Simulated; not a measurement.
FePt (L1₀ or tetragonal B2, P4/mmm), PBE in a plane-wave PAW code, all energies at zero smearing, with the estimated change up to a 700 eV cutoff added, with one set of potentials and settings (totals compare only within such a set). Cell of 2 atoms (1 Fe, 1 Pt): -17003.967 eV.

```json
[
 {"element": "Fe", "reference phase": "Im-3m, 1 atoms in the cell, spin-polarised", "E (eV/atom)": "-4480.4888"},
 {"element": "Pt", "reference phase": "Fm-3m, 1 atoms in the cell", "E (eV/atom)": "-12523.0127"}
]
```

Formation energy per atom, worked out: (-17003.967 − 1×(-4480.4888) − 1×(-12523.0127))/2 = -0.233 eV/atom (-22 kJ per mol of atoms), at 0 K, without zero-point energy or fitted corrections.

Measured, for comparison: ΔH_f (eV/atom) -0.24 [room temperature; 298 K; as given in Amanda Wang, Ryan Kingsbury, Matthew McDermott et al., Scientific Reports (2021), doi:10.1038/s41598-021-94550-5] against -0.23. The calculation is for a static lattice.

The cell was relaxed with PBE under the symmetry of its start. Spin order of the final state: ferromagnetic, chosen from 5 collinear starts compared on coarse meshes (ties went to the first, and starts can fall back to one state), not a proven ground state. Textbook magnetic order: ferromagnetic. The references are the lowest solids computed at this level, not always the standard phases. Scalar-relativistic: spin–orbit coupling is off unless named, which matters more the heavier the elements.

Potentials: the later of the program's two PAW sets.
